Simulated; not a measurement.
# Al2H (quartet): correlated methods under varied settings

Aim: run Al2H (quartet) at one geometry under a spread of methods and options, and see what each costs and gives.

The runs use an electronic-structure code, Gaussian basis; the settings change from run to run.

23 further runs of the same task are left out: 8 that didn't finish, 15 set aside as unsound or not needed.

### 1 The system

The geometry is a PBE0/def2-TZVP stationary point (not a proven minimum) of the parent state, kept for this charge and spin.

3 atoms, charge 0, spin multiplicity 4.

Atoms are counted from 1 here; the program's logs count them from 0.

Bond lengths: Al1–Al2 2.677 Å, Al1–H3 1.619 Å. Angles: Al2–Al1–H3 180.0°.

### 2 CCSD/6-31G

Contents of in.yaml:

```yaml
crystal:
  periodic: [false, false, false]
  atoms:
    - {symbol: Al, position_ang: [0.000000, 0.000000, 0.352569]}
    - {symbol: Al, position_ang: [0.000000, 0.000000, -2.324369]}
    - {symbol: H, position_ang: [0.000000, 0.000000, 1.971799]}
basis:
  gaussian: {orbitals: 6-31G, point_charges: [{charge: 1.00, position_ang: [2.631, -0.543, 0.138]}]}
magnetization: {spin_polarized: false, initial_magnetization: 3}
hamiltonian: {xc: {name: r2SCAN}}
correlation: {method: ccsd, electrons: outside_noble_gas}
output: {forces: true}
```

The run is started by

```
> dft run in.yaml --threads 1 --pin off --events-out ev --progress --plain --max-ram 2393MiB
```

Standard output, shortened:

```text
Functional definition: r2SCAN
  name "r2SCAN"
  cite "Furness, Kaplan, Ning, Perdew & Sun, J. Phys. Chem. Lett. 11, 8208 (2020) doi:10.1021/acs.jpclett.0c02405"
  cite "Furness, Kaplan, Ning, Perdew & Sun, J. Phys. Chem. Lett. 11, 9248 (2020) doi:10.1021/acs.jpclett.0c03077"
  parent r2scan
[...]
308 factors; integrals over basis functions are off by at most 1.4e-4 eV
[...]
mean field -13205.19160389 eV, -485.2818406427 hartree, gradient 3.8e-6 eV, S^2 3.750000; 3 other end points of the search recorded, 0 dependent functions left out
[...]
10 core orbitals not correlated: weight in the atoms' cores, before any rotation towards them, 1.000 or more for the frozen orbitals, at most 0.000 for the correlated occupied ones
reference -13178.42027073 eV, -484.2980122953 hartree; 5, 2 occupied and 13, 16 virtual orbitals, 308 factors
second order -1.56640729 eV of doubles, -0.18963507 eV of singles
cycle   1  -2.09475471 eV  change   -3.4e-1 eV  update   7.1e-2
[...]
cycle  14  -2.29900437 eV  change    7.1e-7 eV  update   7.6e-7
[...]
Total energy: -13180.71927510 eV, -484.3824991475 hartree
Atom 0 at     0.000000     0.000000     0.352569 Å, force     0.700338    -0.144540    -1.051083 eV/Å
Atom 1 at     0.000000     0.000000    -2.324369 Å, force    -0.150998     0.031165     0.775953 eV/Å
Atom 2 at     0.000000     0.000000     1.971799 Å, force     0.083279    -0.017186     0.018648 eV/Å
Dipole moment:    -0.773293     0.159598    -1.002718 e Å
```

Run time: 8 s. Hardware: 1 thread of AMD EPYC, shared host.

From the report: correlation -2.2990 eV; T1 0.029; largest double amplitude 0.10. The orbitals are Kohn-Sham ones, so correlation energy and T1 don't compare with those on Hartree-Fock orbitals.

### 3 CCSD/STO-3G

Contents of in.yaml:

```yaml
crystal:
  periodic: [false, false, false]
  atoms:
    - {symbol: Al, position_ang: [0.000000, 0.000000, 0.352569]}
    - {symbol: Al, position_ang: [0.000000, 0.000000, -2.324369]}
    - {symbol: H, position_ang: [0.000000, 0.000000, 1.971799]}
basis:
  gaussian: {orbitals: STO-3G}
magnetization: {spin_polarized: false, initial_magnetization: 3}
hamiltonian: {xc: {name: PBE}}
correlation: {method: ccsd, electrons: outside_noble_gas}
accuracy: high
scf: {lower_state_search: off}
```

Same command.

Standard output, shortened:

```text
Functional definition: PBE
  name "PBE"
  cite "Perdew, Burke & Ernzerhof, Phys. Rev. Lett. 77, 3865 (1996) doi:10.1103/PhysRevLett.77.3865"
  parent pbe
[...]
306 factors; integrals over basis functions are off by at most 2.6e-9 eV
[...]
mean field -13033.95353407 eV, -478.9889576462 hartree, gradient 3.7e-8 eV, S^2 3.750000; 0 other end points of the search recorded, 0 dependent functions left out
10 core orbitals not correlated: weight in the atoms' cores, before any rotation towards them, 0.999 or more for the frozen orbitals, at most 0.000 for the correlated occupied ones
reference -13013.29410186 eV, -478.2297375159 hartree; 5, 2 occupied and 4, 7 virtual orbitals, 306 factors
second order -2.46927750 eV of doubles, -0.17718717 eV of singles
cycle   1  -2.63532127 eV  change   -6.9e-1 eV  update   9.9e-2
[...]
cycle  27  -3.19336564 eV  change  -5.0e-10 eV  update  4.9e-10
WARN: these amplitudes may be one of several solutions (largest doubles amplitude 0.30, level shift 4.27 eV)
Total energy: -13016.48746750 eV, -478.3470915387 hartree
Checks for a lower state left out: stability, starts, cluster_reference, orbital_swaps, neighbouring_geometries, increment
```

Run time: 1.4 s. Hardware: 1 thread of AMD EPYC, shared host.

From the report: correlation -3.1934 eV; T1 0.027; largest double amplitude 0.30. The orbitals are Kohn-Sham ones, so correlation energy and T1 don't compare with those on Hartree-Fock orbitals. The report flags that the cluster equations may have other roots.

### 4 BCCD on UHF/def2-SVPD

Contents of in.yaml:

```yaml
crystal:
  periodic: [false, false, false]
  atoms:
    - {symbol: Al, position_ang: [0.000000, 0.000000, 0.352569]}
    - {symbol: Al, position_ang: [0.000000, 0.000000, -2.324369]}
    - {symbol: H, position_ang: [0.000000, 0.000000, 1.971799]}
basis:
  gaussian: {orbitals: def2-SVPD}
magnetization: {spin_polarized: true, initial_magnetization: 3}
correlation: {method: bccd, electrons: outside_noble_gas}
scf: {lower_state_search: off}
```

The command is unchanged.

Standard output, shortened:

```text
Functional definition: HF
  name "HF"
  cite "Fock, Z. Phys. 61, 126 (1930) doi:10.1007/BF01340294"
  parent pbe
[...]
503 factors; integrals over basis functions are off by at most 1.1e-3 eV
[...]
mean field -13174.77859172 eV, -484.1641830600 hartree, gradient 2.5e-6 eV, S^2 3.789562; 0 other end points of the search recorded, 0 dependent functions left out
10 core orbitals not correlated: weight in the atoms' cores, before any rotation towards them, 1.000 or more for the frozen orbitals, at most 0.000 for the correlated occupied ones
reference -13174.77859172 eV, -484.1641830600 hartree; 5, 2 occupied and 41, 44 virtual orbitals, 503 factors
second order -2.44626060 eV of doubles, -0.00000000 eV of singles
cycle   1  -2.94564992 eV  change   -5.0e-1 eV  update   8.2e-2
[...]
cycle  15  -3.17766463 eV  change    9.7e-7 eV  update   1.8e-6
Total energy: -13177.95625635 eV, -484.2809600814 hartree
Checks for a lower state left out: stability, starts, cluster_reference, orbital_swaps, neighbouring_geometries, increment
```

Wall time 2.3 s (1 thread of AMD EPYC, shared host).

From the report: ⟨S²⟩ of the determinant 3.790 (pure quartet: 3.75); correlation -3.1777 eV; largest double amplitude 0.10.

### 5 BCCD(T) on UHF/6-31G

Contents of in.yaml:

```yaml
crystal:
  periodic: [false, false, false]
  atoms:
    - {symbol: Al, position_ang: [0.000000, 0.000000, 0.352569]}
    - {symbol: Al, position_ang: [0.000000, 0.000000, -2.324369]}
    - {symbol: H, position_ang: [0.000000, 0.000000, 1.971799]}
basis:
  gaussian: {orbitals: 6-31G, point_charges: [{charge: 0.50, position_ang: [3.984, 0.086, 0.572]}]}
magnetization: {spin_polarized: true, initial_magnetization: 3}
correlation: {method: bccd_t, electrons: outside_noble_gas}
output: {forces: true}
```

Same command.

Standard output, shortened:

```text
Functional definition: HF
  name "HF"
  cite "Fock, Z. Phys. 61, 126 (1930) doi:10.1007/BF01340294"
  parent pbe
[...]
308 factors; integrals over basis functions are off by at most 1.4e-4 eV
[...]
mean field -13177.88606009 eV, -484.2783804162 hartree, gradient 8.8e-6 eV, S^2 3.784974; 14 other end points of the search recorded, 0 dependent functions left out
determinant -13177.88606009 eV, -484.2783804162 hartree, with singles and doubles -13179.94323703 eV, -484.3539802746 hartree
determinant -13176.87508791 eV, -484.2412278739 hartree, with singles and doubles -13178.40699616 eV, -484.2975244640 hartree
determinant -13176.51683716 eV, -484.2280624016 hartree, with singles and doubles -13178.04653058 eV, -484.2842775982 hartree
determinant -13175.72171045 eV, -484.1988420342 hartree, with singles and doubles -13177.87573934 eV, -484.2780011357 hartree
[...]
10 core orbitals not correlated: weight in the atoms' cores, before any rotation towards them, 1.000 or more for the frozen orbitals, at most 0.000 for the correlated occupied ones
reference -13177.88606009 eV, -484.2783804162 hartree; 5, 2 occupied and 13, 16 virtual orbitals, 308 factors
second order -1.31250341 eV of doubles, -0.00000000 eV of singles
cycle   1  -2.06602678 eV  change   -8.8e-3 eV  update   2.3e-2
[...]
cycle  17  -2.04772032 eV  change    2.0e-8 eV  update   7.0e-8
perturbative correction -0.06842769 eV, -0.0025146713 hartree
[...]
Total energy: -13180.00220810 eV, -484.3561474214 hartree
Atom 0 at     0.000000     0.000000     0.352569 Å, force     0.034115     0.000736    -1.200241 eV/Å
Atom 1 at     0.000000     0.000000    -2.324369 Å, force     0.011443     0.000247     1.116496 eV/Å
Atom 2 at     0.000000     0.000000     1.971799 Å, force     0.010153     0.000219     0.090376 eV/Å
Dipole moment:    -0.194938    -0.004208    -0.405484 e Å
```

Wall time 4.1 s (1 thread of AMD EPYC, shared host).

From the report: ⟨S²⟩ of the determinant 3.785 (pure quartet: 3.75); correlation -2.1161 eV; largest double amplitude 0.12.

### 6 CCSDT on ROHF/6-31G

Contents of in.yaml:

```yaml
crystal:
  periodic: [false, false, false]
  atoms:
    - {symbol: Al, position_ang: [0.000000, 0.000000, 0.352569]}
    - {symbol: Al, position_ang: [0.000000, 0.000000, -2.324369]}
    - {symbol: H, position_ang: [0.000000, 0.000000, 1.971799]}
basis:
  gaussian: {orbitals: 6-31G}
magnetization: {spin_polarized: false, initial_magnetization: 3}
correlation: {method: ccsdt, electrons: all}
scf: {lower_state_search: full}
```

Same command.

Standard output, shortened:

```text
Functional definition: HF
  name "HF"
  cite "Fock, Z. Phys. 61, 126 (1930) doi:10.1007/BF01340294"
  parent pbe
[...]
539 factors; integrals over basis functions are off by at most 1.4e-7 eV
[...]
mean field -13177.71920882 eV, -484.2722487454 hartree, gradient 5.2e-6 eV, S^2 3.750000; 12 other end points of the search recorded, 0 dependent functions left out
[...]
determinant -13177.71920882 eV, -484.2722487454 hartree, with singles and doubles -13180.02929616 eV, -484.3571428891 hartree
determinant -13176.50689450 eV, -484.2276970156 hartree, with singles and doubles -13178.34561595 eV, -484.2952687828 hartree
determinant -13175.35682588 eV, -484.1854327736 hartree, with singles and doubles -13177.49988985 eV, -484.2641889219 hartree
reference -13177.71920882 eV, -484.2722487454 hartree; 15, 12 occupied and 13, 16 virtual orbitals, 539 factors
second order -1.60719221 eV of doubles, -0.02566024 eV of singles
cycle   1  -1.98291937 eV  change   -3.5e-1 eV  update   9.0e-2
[...]
cycle  16  -2.42036999 eV  change    1.8e-6 eV  update   1.3e-6
Total energy: -13180.13957881 eV, -484.3611957020 hartree
```

Wall time 28 s (1 thread of AMD EPYC, shared host); peak memory 0.28 GiB.

From the report: correlation -2.4204 eV; T1 0.037; largest double amplitude 0.13.

### 7 MRCISD+Q(relaxed)(7,7)/cc-pVDZ

Changes to in.yaml since step 6:

```diff
@@ -7,5 +7,5 @@
 basis:
-  gaussian: {orbitals: 6-31G}
+  gaussian: {orbitals: cc-pVDZ}
 magnetization: {spin_polarized: false, initial_magnetization: 3}
-correlation: {method: ccsdt, electrons: all}
-scf: {lower_state_search: full}
+correlation: {method: fic_mrcisd_q_relaxed, electrons: outside_noble_gas, active_space: {window: {electrons: 7, orbitals: 7}}}
+accuracy: high
```

Same command.

Standard output, shortened:

```text
Functional definition: HF
  name "HF"
  cite "Fock, Z. Phys. 61, 126 (1930) doi:10.1007/BF01340294"
  parent pbe
[...]
798 factors; integrals over basis functions are off by at most 3.6e-9 eV
[...]
mean field -13179.01107940 eV, -484.3197241135 hartree, gradient 2.0e-8 eV, S^2 3.750000; 4 other end points of the search recorded, 0 dependent functions left out
reference -13179.01107940 eV, -484.3197241135 hartree; 15, 12 occupied and 26, 29 virtual orbitals, 798 factors
state -13179.95497576 eV, -484.3544116648 hartree
contracted CI cycle   1: correlation 0.00000000 eV, 0.0000000000 hartree, residual 8.59e0 eV
contracted CI cycle   2: correlation -2.15963014 eV, -0.0793649440 hartree, residual 2.34e0 eV
contracted CI cycle   3: correlation -2.32946103 eV, -0.0856061139 hartree, residual 9.94e-1 eV
contracted CI cycle   4: correlation -2.36146455 eV, -0.0867822217 hartree, residual 4.03e-1 eV
[...]
contracted CI cycle  13: correlation -2.42125077 eV, -0.0889793245 hartree, residual 2.81e-4 eV
contracted CI cycle  14: correlation -2.42125077 eV, -0.0889793245 hartree, residual 1.02e-4 eV
contracted CI cycle  15: correlation -2.42125077 eV, -0.0889793246 hartree, residual 4.22e-5 eV
contracted CI cycle  16: correlation -2.42125077 eV, -0.0889793246 hartree, residual 1.69e-5 eV
contracted CI cycle  17: correlation -2.42125077 eV, -0.0889793246 hartree, residual 6.72e-6 eV
state -13179.92710519 eV, -484.3533874403 hartree; corrected -13182.57469744 eV, -484.4506846607 hartree
state -13179.92710519 eV, -484.3533874403 hartree; corrected -13182.57469744 eV, -484.4506846607 hartree
the orbitals are reached from a further start. From the first start the search ends at -13179.95496879 eV, -484.3544114089 hartree
WARN: the results are in doubt because another end's mean lies 0.028 eV lower, and its corrected mean 0.006 eV higher
Total energy: -13182.57469744 eV, -484.4506846607 hartree
In doubt: another end's mean lies 0.028 eV lower, and its corrected mean 0.006 eV higher
```

Run time: 12 s. Hardware: 1 thread of AMD EPYC, shared host.

From the report: 112 determinants; active occupations 2.00, 1.92, 1.03, 0.98, 0.98, 0.05, 0.05. Mind the lines of doubt at the end of the log.

### 8 MP2 on UHF/def2-mTZVP

Contents of in.yaml:

```yaml
crystal:
  periodic: [false, false, false]
  atoms:
    - {symbol: Al, position_ang: [0.000000, 0.000000, 0.352569]}
    - {symbol: Al, position_ang: [0.000000, 0.000000, -2.324369]}
    - {symbol: H, position_ang: [0.000000, 0.000000, 1.971799]}
basis:
  gaussian: {orbitals: def2-mTZVP}
magnetization: {spin_polarized: true, initial_magnetization: 3}
correlation: {method: mp2, electrons: outside_noble_gas}
accuracy: high
scf: {lower_state_search: full}
```

The command is unchanged.

Standard output, shortened:

```text
Functional definition: HF
  name "HF"
  cite "Fock, Z. Phys. 61, 126 (1930) doi:10.1007/BF01340294"
  parent pbe
[...]
769 factors; integrals over basis functions are off by at most 3.9e-9 eV
[...]
mean field -13178.98854777 eV, -484.3188960911 hartree, gradient 1.1e-10 eV, S^2 3.785110; 11 other end points of the search recorded, 0 dependent functions left out
10 core orbitals not correlated: weight in the atoms' cores, before any rotation towards them, 1.000 or more for the frozen orbitals, at most 0.000 for the correlated occupied ones
reference -13178.98854777 eV, -484.3188960911 hartree; 5, 2 occupied and 32, 35 virtual orbitals, 769 factors
second order -1.89607512 eV of doubles, -0.00000000 eV of singles
Total energy: -13180.88462288 eV, -484.3885755665 hartree
```

It took 7 s on 1 thread of AMD EPYC, shared host.

From the report: ⟨S²⟩ of the determinant 3.785 (pure quartet: 3.75).

### 9 CCSD on ROHF/6-31G*

Contents of in.yaml:

```yaml
crystal:
  periodic: [false, false, false]
  atoms:
    - {symbol: Al, position_ang: [0.000000, 0.000000, 0.352569]}
    - {symbol: Al, position_ang: [0.000000, 0.000000, -2.324369]}
    - {symbol: H, position_ang: [0.000000, 0.000000, 1.971799]}
basis:
  gaussian: {orbitals: "6-31G*", fitting: {mean_field: def2-universal-jkfit}}
magnetization: {spin_polarized: false, initial_magnetization: 3}
correlation: {method: ccsd, electrons: valence}
scf: {lower_state_search: full}
```

Launched as before.

Standard output, shortened:

```text
Functional definition: HF
  name "HF"
  cite "Fock, Z. Phys. 61, 126 (1930) doi:10.1007/BF01340294"
  parent pbe
[...]
274 factors; integrals over basis functions are off by at most 9.9e-2 eV
[...]
mean field -13178.12358842 eV, -484.2871094216 hartree, gradient 1.2e-6 eV, S^2 3.750000; 13 other end points of the search recorded, 0 dependent functions left out
[...]
determinant -13178.12358842 eV, -484.2871094216 hartree, with singles and doubles -13181.02108300 eV, -484.3935903833 hartree
determinant -13176.89785992 eV, -484.2420647298 hartree, with singles and doubles -13179.43750445 eV, -484.3353949449 hartree
determinant -13175.91472274 eV, -484.2059351048 hartree, with singles and doubles -13178.73654879 eV, -484.3096352997 hartree
determinant -13175.90159535 eV, -484.2054526824 hartree, with singles and doubles -13179.04392321 eV, -484.3209311013 hartree
10 core orbitals not correlated: weight in the atoms' cores, before any rotation towards them, 1.000 or more for the frozen orbitals, at most 0.000 for the correlated occupied ones
reference -13178.12358842 eV, -484.2871094216 hartree; 5, 2 occupied and 25, 28 virtual orbitals, 274 factors
second order -2.13761115 eV of doubles, -0.03501249 eV of singles
cycle   1  -2.89802272 eV  change   -5.3e-4 eV  update   1.7e-3
[...]
cycle   8  -2.89905860 eV  change   -5.8e-7 eV  update   7.5e-6
Total energy: -13181.02264702 eV, -484.3936478600 hartree
```

Run time: 6.5 s. Hardware: 1 thread of AMD EPYC, shared host.

From the report: correlation -2.8991 eV; T1 0.072; largest double amplitude 0.11.

### 10 MP2 on ROHF/def2-SVP

Contents of in.yaml:

```yaml
crystal:
  periodic: [false, false, false]
  atoms:
    - {symbol: Al, position_ang: [0.000000, 0.000000, 0.352569]}
    - {symbol: Al, position_ang: [0.000000, 0.000000, -2.324369]}
    - {symbol: H, position_ang: [0.000000, 0.000000, 1.971799]}
basis:
  gaussian: {orbitals: def2-SVP}
magnetization: {spin_polarized: false, initial_magnetization: 3}
correlation: {method: mp2, electrons: all}
scf: {lower_state_search: light}
```

Same command.

Standard output:

```text
Functional definition: HF
  name "HF"
  cite "Fock, Z. Phys. 61, 126 (1930) doi:10.1007/BF01340294"
  parent pbe
  exchange = exact_x
  correlation = 0
369 factors; integrals over basis functions are off by at most 1.1e-3 eV
mean field evaluation 1: about -13173.8193 eV, gradient 5.8e0 eV
mean field evaluation 2: about -13173.8217 eV, gradient 5.8e0 eV
mean field evaluation 4: about -13174.4537 eV, gradient 1.5e0 eV
mean field evaluation 8: about -13174.5276 eV, gradient 2.8e-1 eV
mean field evaluation 16: about -13174.5652 eV, gradient 1.3e-1 eV
mean field evaluation 32: about -13174.0659 eV, gradient 2.9e0 eV
mean field -13174.56632461 eV, -484.1563823878 hartree, gradient 2.6e-6 eV, S^2 3.750000; 4 other end points of the search recorded, 0 dependent functions left out
mean field evaluation 64: about -13174.6717 eV, gradient 6.8e-2 eV
reference -13174.56632461 eV, -484.1563823878 hartree; 15, 12 occupied and 26, 29 virtual orbitals, 369 factors
second order -2.76660514 eV of doubles, -0.03555535 eV of singles
Total energy: -13177.36848511 eV, -484.2593598867 hartree
```

Wall time 1.8 s (1 thread of AMD EPYC, shared host).

### 11 The runs in one table

 † marks a result that the program doubts.

```
                                                 level         correlated  functions  energy (eV)   time
CCSD/6-31G (beside a point charge, on r2SCAN orbitals)  outside noble gas         28  -13180.7193    8 s
                       CCSD/STO-3G (on PBE orbitals) †  outside noble gas         19  -13016.4875  1.4 s
                                 BCCD on UHF/def2-SVPD  outside noble gas         56  -13177.9563  2.3 s
          BCCD(T) on UHF/6-31G (beside a point charge)  outside noble gas         28  -13180.0022  4.1 s
                                   CCSDT on ROHF/6-31G                all         28  -13180.1396   28 s
                      MRCISD+Q(relaxed)(7,7)/cc-pVDZ †  outside noble gas         41  -13182.5747   12 s
                                 MP2 on UHF/def2-mTZVP  outside noble gas         47  -13180.8846    7 s
                                   CCSD on ROHF/6-31G*            valence         40  -13181.0226  6.5 s
                                  MP2 on ROHF/def2-SVP                all         41  -13177.3685  1.8 s
```

### 12 What came out

| quantity | value |
| --- | --- |
| runs | 9 |
| quickest | CCSD/STO-3G (on PBE orbitals) †, 1.4 s |
| slowest | CCSDT on ROHF/6-31G, 28 s |

Total energies in different bases, with other cores or another treatment of relativity can't be set against each other. CCSDT on ROHF/6-31G took 20 times as long as CCSD/STO-3G (on PBE orbitals) †; the jobs differ in more than the method.
